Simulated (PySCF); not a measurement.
# C2H5N (N-methylmethanimine) at BHLYP/aug-cc-pVDZ

Wanted: a single-point energy of C2H5N (N-methylmethanimine). Input form: a Python script.

The calculation is run with PySCF 2.14.0.

**What was measured.**

From NIST CCCBDB, for the gas: dipole moment 1.53 D.

How close the calculation comes is told below.

### 1 The molecule

The species is C2H5N (8 atoms), meant as a singlet with charge 0. SMILES: `C=NC`. Geometry: relaxed at PBE0-D4/def2-TZVP.

Bond lengths: C1–N2 1.257 Å, N2–C3 1.439 Å, C1–H4 1.100 Å, C1–H5 1.090 Å, C3–H6 1.100 Å, C3–H7 1.093 Å, C3–H8 1.093 Å. Angles: C1–N2–C3 117.9°, N2–C1–H4 123.2°, N2–C1–H5 119.4°, N2–C3–H6 113.7°, N2–C3–H7 109.0°, N2–C3–H8 109.1°, H4–C1–H5 117.3°, H6–C3–H7 109.1°, H6–C3–H8 109.1°, H7–C3–H8 106.7°.

### 2 A single-point energy at BHLYP/aug-cc-pVDZ

calc.py reads:

```python
from pyscf import gto, dft

mol = gto.M(
    atom=[
    ('C', (-0.710300, 0.748600, -0.789300)),
    ('N', (0.446000, 0.313400, -0.558400)),
    ('C', (0.623700, -0.564000, 0.568100)),
    ('H', (-1.585200, 0.492200, -0.173900)),
    ('H', (-0.872600, 1.413800, -1.636900)),
    ('H', (-0.302900, -0.759200, 1.127700)),
    ('H', (1.036200, -1.514100, 0.218000)),
    ('H', (1.365100, -0.130600, 1.244700)),
],
    max_memory=1860,
    basis='aug-cc-pvdz',
    spin=0,
    verbose=4,
)

mf = dft.RKS(mol)
mf.xc = 'bhandhlyp'
mf.grids.level = 5
mf.conv_tol = 1e-10
mf.kernel()
if not mf.converged:
    mf = mf.newton().run(mf.mo_coeff, mf.mo_occ)

etot = mf.e_tot
print(f'total energy: {etot:.8f} hartree')
```

Launch:

```bash
$ OMP_NUM_THREADS=1 python calc.py
```

Output:

```text
PySCF version 2.14.0

[... 76 lines left out ...]
converged SCF energy = -133.868141842837
total energy: -133.86814184 hartree
```

Wall time 21 s (1 thread of Arm Neoverse V1, shared host); peak memory 0.6 GiB.

### 3 Summary of results

Level: BHLYP/aug-cc-pVDZ.

| quantity | value |
| --- | --- |
| total energy | -133.86814 Eh |
| dipole moment | 1.62 D |
| HOMO energy | -8.82 eV |
| LUMO energy | 0.27 eV |
| HOMO–LUMO gap | 9.09 eV |

**Reading.** The measured dipole moment is 1.53 D (NIST CCCBDB); the computed value is 0.09 D (6 %) too high.
